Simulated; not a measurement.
# HClO (triplet): inputs that go wrong at distance Cl1–H2 along a hydrogen transfer = 1.897 Å

2 inputs are run for HClO (triplet) as typed; the log has to tell whether the result can be used and what must change.

Computed with an electronic-structure code, Gaussian basis. Level: the settings change from run to run.

10 further runs of the same task are left out: 10 that didn't finish.

## 1. The geometry

The geometry derives from fragments relaxed apart (PBE0/def2-TZVP) and kept rigid, so it is no stationary point. A hydrogen atom is moved between rigid fragments.

3 atoms, charge 0, spin multiplicity 3.

Atoms are counted from 1 here; the program's logs count them from 0.

Bond lengths: H2–O3 0.990 Å.

## 2. Try 1

Input file in.yaml:

```yaml
crystal:
  periodic: [false, false, false]
  atoms:
    - {symbol: Cl, position_ang: [0.000000, 0.000000, -1.594667]}
    - {symbol: H, position_ang: [0.000000, 0.000000, 0.302333]}
    - {symbol: O, position_ang: [0.000000, 0.000000, 1.292333]}
basis:
  gaussian: {orbitals: STO-3G}
magnetization: {spin_polarized: false, initial_magnetization: 2}
correlation: {method: mp2, frozen_orbitals: {Cl: 9}}
accuracy: high
scf: {lower_state_search: full}
```

Command:

```bash
dft run in.yaml --threads 1 --pin off --events-out ev --progress --plain --max-ram 2393MiB
```

Standard output:

```text
Functional definition: HF
  name "HF"
  cite "Fock, Z. Phys. 61, 126 (1930) doi:10.1007/BF01340294"
  parent pbe
  exchange = exact_x
  correlation = 0
Error: "frozen_orbitals" has no count for H
```

Run time: 0.06 s. Hardware: 1 thread of Intel Xeon Platinum 8175M at 2.50GHz, shared host.

What is wrong: The run was refused. The frozen-orbital counts are incomplete or too large. To mend it, leave frozen_orbitals out, or give each element a count that its core has.

## 3. Try 2

Input file in.yaml:

```yaml
crystal:
  periodic: [false, false, false]
  atoms:
    - {symbol: Cl, position_ang: [0.000000, 0.000000, -3.013442]}
    - {symbol: H, position_ang: [0.000000, 0.000000, 0.571319]}
    - {symbol: O, position_ang: [0.000000, 0.000000, 2.442122]}
basis:
  gaussian: {orbitals: cc-pVDZ}
magnetization: {spin_polarized: false, initial_magnetization: 2}
hamiltonian: {pseudopotentials: {relativity: none}}
correlation: {method: sc_nevpt2, electrons: valence, active_space: {window: {electrons: 4, orbitals: 5}}}
scf: {lower_state_search: full}
output: {forces: true}
```

The command is unchanged.

Standard output, shortened:

```text
Functional definition: HF
  name "HF"
  cite "Fock, Z. Phys. 61, 126 (1930) doi:10.1007/BF01340294"
  parent pbe
[...]
369 factors; integrals over basis functions are off by at most 1.1e-3 eV
[...]
mean field -14548.92861413 eV, -534.6632649512 hartree, gradient 9.3e-11 eV, S^2 2.000000; 28 other end points of the search recorded, 0 dependent functions left out
reference -14548.92861413 eV, -534.6632649512 hartree; 14, 12 occupied and 23, 25 virtual orbitals, 369 factors
state -14551.92138890 eV, -534.7732473954 hartree
state -14551.92138890 eV, -534.7732473954 hartree; corrected -14558.13686415 eV, -535.0016618980 hartree
state -14548.64439479 eV, -534.6528200832 hartree
state -14548.64439479 eV, -534.6528200832 hartree; corrected -14554.72281567 eV, -534.8761979303 hartree
state -14551.92138890 eV, -534.7732473954 hartree; corrected -14558.13686415 eV, -535.0016618980 hartree
state -14551.06107830 eV, -534.7416315642 hartree
state -14551.06107830 eV, -534.7416315642 hartree; corrected -14557.21152374 eV, -534.9676562649 hartree
state -14551.92138890 eV, -534.7732473954 hartree; corrected -14558.13686415 eV, -535.0016618980 hartree
[...]
Total energy: -14558.13686415 eV, -535.0016618980 hartree
Atom 0 at     0.000000     0.000000    -3.013442 Å, force    -0.000000    -0.000000     0.002115 eV/Å
Atom 1 at     0.000000     0.000000     0.571319 Å, force    -0.000000     0.000000     2.063365 eV/Å
Atom 2 at     0.000000     0.000000     2.442122 Å, force     0.000000    -0.000000    -2.065480 eV/Å
Dipole moment:     0.000000     0.000000    -0.165398 e Å
```

It took 18 s on 1 thread of Intel Xeon Platinum 8175M at 2.50GHz, shared host.

What is wrong: The run converged, which proves nothing about the input. The coordinates are scaled by the bohr-ångström factor. The shortest distance is 1.87 Å, against 0.99 Å in the geometry of step 1. Its energy belongs to another geometry. Cure: restore the coordinates in ångström.

## 4. Summary

| try | level | ended | cause | time |
| --- | --- | --- | --- | --- |
| 1 | MP2 on ROHF/STO-3G | refused | the frozen-orbital counts are incomplete or too large | 0.06 s |
| 2 | NEVPT2(4,5)/cc-pVDZ | converged | the coordinates are scaled by the bohr-ångström factor | 18 s |

1 refused, 1 converged. The input that converges on a wrong geometry or spin is the dangerous one: no error points at it, so geometry and ⟨S²⟩ have to be checked.
